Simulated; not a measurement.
**C2H2O2S: single points with varied inputs**

How do the results and run time of C2H2O2S respond when the settings are drawn wide?

Method: the settings change from run to run; program: unnamed code, Gaussian basis.

## Step 1: The relaxed structure

The structure was relaxed beforehand with PBE0-D4 in a triple-zeta def2 set.

SMILES `O=C1SC1O`, 7 atoms, charge 0, spin multiplicity 1.

Atoms are counted from 1 here; the program's logs count them from 0.

Bond lengths: O1–C2 1.188 Å, C2–S3 1.742 Å, C2–C4 1.460 Å, S3–C4 1.902 Å, C4–O5 1.357 Å, C4–H6 1.085 Å, O5–H7 0.964 Å. Angles: O1–C2–S3 142.3°, O1–C2–C4 145.1°, S3–C2–C4 72.3°, C2–S3–C4 47.0°, C2–C4–S3 60.8°, C2–C4–O5 123.1°, C2–C4–H6 119.6°, S3–C4–O5 120.8°, S3–C4–H6 112.1°, O5–C4–H6 111.2°, C4–O5–H7 110.1°.

## Step 2: r2SCANh/pcseg-2

Set apart from the defaults: atoms shaken by 0.08 Å, D4 dispersion.

The input, in.yaml:

```yaml
crystal:
  periodic: [false, false, false]
  atoms:
    - {symbol: O, position_ang: [-0.490050, 1.997476, 0.151207]}
    - {symbol: C, position_ang: [-0.373750, 0.951650, 0.260642]}
    - {symbol: S, position_ang: [0.678687, -0.023292, 1.638515]}
    - {symbol: C, position_ang: [0.037009, -0.574064, 0.017954]}
    - {symbol: O, position_ang: [0.482830, -0.985738, -1.077100]}
    - {symbol: H, position_ang: [-1.018301, -1.195722, 0.203170]}
    - {symbol: H, position_ang: [1.148485, -0.344806, -1.233715]}
basis:
  gaussian: {orbitals: pcseg-2}
hamiltonian: {xc: {name: r2SCANh}, dispersion: d4}
output: {forces: true}
```

Launch:

```sh
$ dft run in.yaml --threads 2 --pin off --events-out ev --progress --plain --max-ram 4352MiB
```

Output (excerpt; [...] marks lines left out):

```text
Functional definition: r2SCANh
  name "r2SCANh"
  cite "Bursch, Neugebauer, Ehlert & Grimme, J. Chem. Phys. 156, 134105 (2022) doi:10.1063/5.0086040"
  cite "Furness, Kaplan, Ning, Perdew & Sun, J. Phys. Chem. Lett. 11, 8208 (2020) doi:10.1021/acs.jpclett.0c02405"
  cite "Furness, Kaplan, Ning, Perdew & Sun, J. Phys. Chem. Lett. 11, 9248 (2020) doi:10.1021/acs.jpclett.0c03077"
  parent r2scan
[...]
982 factors; their error is unknown
[...]
mean field -17030.89104046 eV, -625.8737017843 hartree, gradient 2.0e-5 eV, S^2 0.000000; 0 other end points of the search recorded, 0 dependent functions left out
[...]
reference -17030.89105034 eV, -625.8737021476 hartree; 23, 23 occupied and 159, 159 virtual orbitals, 982 factors
Total energy: -17030.92836329 eV, -625.8750733732 hartree
Atom 0 at    -0.490050     1.997476     0.151207 Å, force    -2.550234    15.039113    -2.193500 eV/Å
Atom 1 at    -0.373750     0.951650     0.260642 Å, force     3.543748   -16.623701     2.071807 eV/Å
Atom 2 at     0.678687    -0.023292     1.638515 Å, force     0.893863    -0.385792    -0.097954 eV/Å
Atom 3 at     0.037009    -0.574064     0.017954 Å, force    -9.110983     1.612115     5.423340 eV/Å
Atom 4 at     0.482830    -0.985738    -1.077100 Å, force     2.705884    -1.453242    -3.509578 eV/Å
Atom 5 at    -1.018301    -1.195722     0.203170 Å, force     2.650801     1.390372    -0.168566 eV/Å
Atom 6 at     1.148485    -0.344806    -1.233715 Å, force     1.866922     0.421135    -1.525548 eV/Å
Dipole moment:    -0.069678    -0.016310    -0.448184 e Å
```

Run time: 6.5 s. Hardware: 2 threads of Arm Neoverse V1, shared host.

Largest force 17.123 eV/Å, dipole 2.18 D.

## Step 3: PBE0-DH/def2-SVPD

Options: unrestricted orbitals.

The input, in.yaml:

```yaml
crystal:
  periodic: [false, false, false]
  atoms:
    - {symbol: O, position_ang: [-0.595329, 1.981098, 0.080474]}
    - {symbol: C, position_ang: [-0.278056, 0.883194, 0.405168]}
    - {symbol: S, position_ang: [0.589422, 0.005238, 1.635167]}
    - {symbol: C, position_ang: [-0.232608, -0.519074, 0.001771]}
    - {symbol: O, position_ang: [0.514683, -0.966981, -1.039108]}
    - {symbol: H, position_ang: [-1.097303, -1.152733, 0.166163]}
    - {symbol: H, position_ang: [1.160492, -0.298641, -1.295334]}
basis:
  gaussian: {orbitals: def2-SVPD}
magnetization: {spin_polarized: true, initial_magnetization: 0}
hamiltonian: {xc: {name: PBE0-DH}}
```

Launched as before.

Output (excerpt; [...] marks lines left out):

```text
Functional definition: PBE0-DH
  name "PBE0-DH"
  cite "Brémond & Adamo, J. Chem. Phys. 135, 024106 (2011) doi:10.1063/1.3604569"
  cite "Perdew, Burke & Ernzerhof, Phys. Rev. Lett. 77, 3865 (1996) doi:10.1103/PhysRevLett.77.3865"
[...]
1252 factors; integrals over basis functions are off by at most 8.6e-4 eV
[...]
mean field -17011.95866309 eV, -625.1779497487 hartree, gradient 7.0e-6 eV, S^2 0.000000; 0 other end points of the search recorded, 0 dependent functions left out
9 core orbitals not correlated: weight in the atoms' cores, before any rotation towards them, 1.000 or more for the frozen orbitals, at most 0.000 for the correlated occupied ones
reference -17011.95868995 eV, -625.1779507358 hartree; 14, 14 occupied and 106, 106 virtual orbitals, 1252 factors
second order -27.33938496 eV of doubles, -0.00000000 eV of singles
Total energy: -17015.37611307 eV, -625.3035387190 hartree
```

It took 7 s on 2 threads of Arm Neoverse V1, shared host.

⟨S²⟩ 0.000.

## Step 4: PBEsol/aug-pcseg-2

Options: atoms shaken by 0.08 Å, density fitting with cc-pVTZ-jkfit, the search for lower states set to light.

The input, in.yaml:

```yaml
crystal:
  periodic: [false, false, false]
  atoms:
    - {symbol: O, position_ang: [-0.567909, 1.821628, 0.169882]}
    - {symbol: C, position_ang: [-0.362343, 1.086809, 0.331318]}
    - {symbol: S, position_ang: [0.541622, -0.162927, 1.478609]}
    - {symbol: C, position_ang: [-0.375834, -0.395182, -0.041633]}
    - {symbol: O, position_ang: [0.587547, -1.012008, -1.139217]}
    - {symbol: H, position_ang: [-1.126826, -1.154377, 0.198539]}
    - {symbol: H, position_ang: [1.131927, -0.244191, -1.386503]}
basis:
  gaussian: {orbitals: aug-pcseg-2, fitting: {mean_field: cc-pVTZ-jkfit}}
hamiltonian: {xc: {name: PBEsol}}
scf: {lower_state_search: light}
output: {forces: true}
```

Launched as before.

Output (excerpt; [...] marks lines left out):

```text
Functional definition: PBEsol
  name "PBEsol"
  cite "Perdew et al., Phys. Rev. Lett. 100, 136406 (2008) doi:10.1103/PhysRevLett.100.136406"
  cite "Perdew, Burke & Ernzerhof, Phys. Rev. Lett. 77, 3865 (1996) doi:10.1103/PhysRevLett.77.3865"
  parent pbesol
[...]
497 factors; integrals over basis functions are off by at most 9.1e-1 eV
[...]
mean field -16965.79070865 eV, -623.4813087167 hartree, gradient 5.2e-5 eV, S^2 0.000000; 0 other end points of the search recorded, 0 dependent functions left out
[...]
reference -16965.79077215 eV, -623.4813110505 hartree; 23, 23 occupied and 257, 257 virtual orbitals, 497 factors
Total energy: -16965.79077215 eV, -623.4813110505 hartree
Atom 0 at    -0.567909     1.821628     0.169882 Å, force   -43.023806   157.009524   -33.470849 eV/Å
Atom 1 at    -0.362343     1.086809     0.331318 Å, force    41.882458  -157.142205    32.294571 eV/Å
Atom 2 at     0.541622    -0.162927     1.478609 Å, force     1.260152     0.314149     1.879402 eV/Å
Atom 3 at    -0.375834    -0.395182    -0.041633 Å, force     2.559293    -1.808903    -1.293977 eV/Å
Atom 4 at     0.587547    -1.012008    -1.139217 Å, force    -2.320793     1.330400     1.458234 eV/Å
Atom 5 at    -1.126826    -1.154377     0.198539 Å, force    -0.599629     0.367592    -0.808904 eV/Å
Atom 6 at     1.131927    -0.244191    -1.386503 Å, force     0.242325    -0.070558    -0.058476 eV/Å
Dipole moment:    -0.297485     0.531490    -0.165154 e Å
```

It took 4.8 s on 2 threads of Arm Neoverse V1, shared host.

Largest force 166.203 eV/Å, dipole 3.03 D.

## Step 5: BLYP/def2-TZVPP

Set apart from the defaults: charge +1, multiplicity 2, atoms shaken by 0.15 Å, density fitting with cc-pVTZ-jkfit.

The input, in.yaml:

```yaml
crystal:
  periodic: [false, false, false]
  atoms:
    - {symbol: O, position_ang: [-0.771387, 1.982747, 0.404534]}
    - {symbol: C, position_ang: [-0.402866, 0.959567, 0.418629]}
    - {symbol: S, position_ang: [0.729001, -0.029418, 1.684794]}
    - {symbol: C, position_ang: [-0.336955, -0.563149, -0.020433]}
    - {symbol: O, position_ang: [0.423980, -1.012285, -1.150728]}
    - {symbol: H, position_ang: [-0.973267, -1.079751, 0.138889]}
    - {symbol: H, position_ang: [1.067493, -0.096649, -1.289482]}
basis:
  gaussian: {orbitals: def2-TZVPP, fitting: {mean_field: cc-pVTZ-jkfit}}
total_charge: 1
magnetization: {spin_polarized: true, initial_magnetization: 1}
hamiltonian: {xc: {name: BLYP}}
output: {forces: true}
```

Launched as before.

Output (excerpt; [...] marks lines left out):

```text
Functional definition: BLYP
  name "BLYP"
  cite "Becke, Phys. Rev. A 38, 3098 (1988) doi:10.1103/PhysRevA.38.3098"
  cite "Lee, Yang & Parr, Phys. Rev. B 37, 785 (1988) doi:10.1103/PhysRevB.37.785"
[...]
497 factors; integrals over basis functions are off by at most 1.3e0 eV
[...]
mean field -17023.95097789 eV, -625.6186591890 hartree, gradient 1.2e-5 eV, S^2 0.754694; 6 other end points of the search recorded, 0 dependent functions left out
[...]
reference -17023.95127699 eV, -625.6186701806 hartree; 23, 22 occupied and 171, 172 virtual orbitals, 497 factors
Total energy: -17023.95127699 eV, -625.6186701806 hartree
Atom 0 at    -0.771387     1.982747     0.404534 Å, force    -3.407339     9.190322    -0.870026 eV/Å
Atom 1 at    -0.402866     0.959567     0.418629 Å, force     2.934010   -10.573304     0.930910 eV/Å
Atom 2 at     0.729001    -0.029418     1.684794 Å, force    -0.368707    -0.499459    -0.955446 eV/Å
Atom 3 at    -0.336955    -0.563149    -0.020433 Å, force    16.241905    11.737357    -4.820982 eV/Å
Atom 4 at     0.423980    -1.012285    -1.150728 Å, force     1.011145     5.080993     1.991402 eV/Å
Atom 5 at    -0.973267    -1.079751     0.138889 Å, force   -14.733437   -11.225823     4.015017 eV/Å
Atom 6 at     1.067493    -0.096649    -1.289482 Å, force    -1.677577    -3.710086    -0.290875 eV/Å
Dipole moment:     0.034354    -0.054770    -0.045815 e Å
```

It took 12 s on 2 threads of Arm Neoverse V1, shared host.

Largest force 20.611 eV/Å, ⟨S²⟩ 0.755.

## Step 6: HSE06/cc-pVTZ

Options: atoms shaken by 0.03 Å, a point charge of -1.00 e beside it, D4 dispersion, the search for lower states set to light.

The input, in.yaml:

```yaml
crystal:
  periodic: [false, false, false]
  atoms:
    - {symbol: O, position_ang: [-0.595334, 1.968770, 0.075386]}
    - {symbol: C, position_ang: [-0.247521, 0.876378, 0.429980]}
    - {symbol: S, position_ang: [0.559151, -0.001720, 1.625476]}
    - {symbol: C, position_ang: [-0.258977, -0.529112, -0.075417]}
    - {symbol: O, position_ang: [0.461322, -0.992801, -1.014586]}
    - {symbol: H, position_ang: [-1.024365, -1.118838, 0.184035]}
    - {symbol: H, position_ang: [1.162346, -0.265305, -1.283372]}
basis:
  gaussian: {orbitals: cc-pVTZ, point_charges: [{charge: -1.00, position_ang: [3.790, -0.745, -0.855]}]}
hamiltonian: {xc: {name: HSE06}, dispersion: d4}
scf: {lower_state_search: light}
output: {forces: true}
```

The command is unchanged.

Output (excerpt; [...] marks lines left out):

```text
Functional definition: HSE06
  name "HSE06"
  cite "Heyd, Scuseria & Ernzerhof, J. Chem. Phys. 118, 8207 (2003) doi:10.1063/1.1564060"
  cite "Krukau, Vydrov, Izmaylov & Scuseria, J. Chem. Phys. 125, 224106 (2006) doi:10.1063/1.2404663"
  cite "Heyd & Scuseria, J. Chem. Phys. 120, 7274 (2004) doi:10.1063/1.1668634"
  cite "Ernzerhof & Perdew, J. Chem. Phys. 109, 3313 (1998) doi:10.1063/1.476928"
  cite "Perdew, Burke & Ernzerhof, Phys. Rev. Lett. 77, 3865 (1996) doi:10.1103/PhysRevLett.77.3865"
  parent pbe
[...]
  # The whole range is PBE's own exchange, as in plane waves. The composition of these papers is wPBEh.
[...]
1084 factors; their error is unknown
82 factors; integrals over basis functions are off by at most 3.0e-7 eV
[...]
mean field -17026.62179066 eV, -625.7168097482 hartree, gradient 3.6e-5 eV, S^2 0.000000; 0 other end points of the search recorded, 0 dependent functions left out
[...]
reference -17026.62181720 eV, -625.7168107232 hartree; 23, 23 occupied and 159, 159 virtual orbitals, 1084 factors
Total energy: -17026.73967860 eV, -625.7211420498 hartree
Atom 0 at    -0.595334     1.968770     0.075386 Å, force     0.123358     0.217431     0.191260 eV/Å
Atom 1 at    -0.247521     0.876378     0.429980 Å, force    -0.627447    -0.561710    -0.963001 eV/Å
Atom 2 at     0.559151    -0.001720     1.625476 Å, force     0.576210     0.085430     1.130052 eV/Å
Atom 3 at    -0.258977    -0.529112    -0.075417 Å, force     1.007543     3.309350     1.504581 eV/Å
Atom 4 at     0.461322    -0.992801    -1.014586 Å, force     3.577212     1.467580    -3.194114 eV/Å
Atom 5 at    -1.024365    -1.118838     0.184035 Å, force    -3.022523    -2.124007     0.816589 eV/Å
Atom 6 at     1.162346    -0.265305    -1.283372 Å, force    -1.164666    -2.537813     0.645591 eV/Å
Dipole moment:     0.433804    -0.517815    -0.329684 e Å
```

Wall time 5.5 s (2 threads of Arm Neoverse V1, shared host).

Largest force 5.015 eV/Å, dipole 3.61 D.

(Part 1 of 2 ends here.)
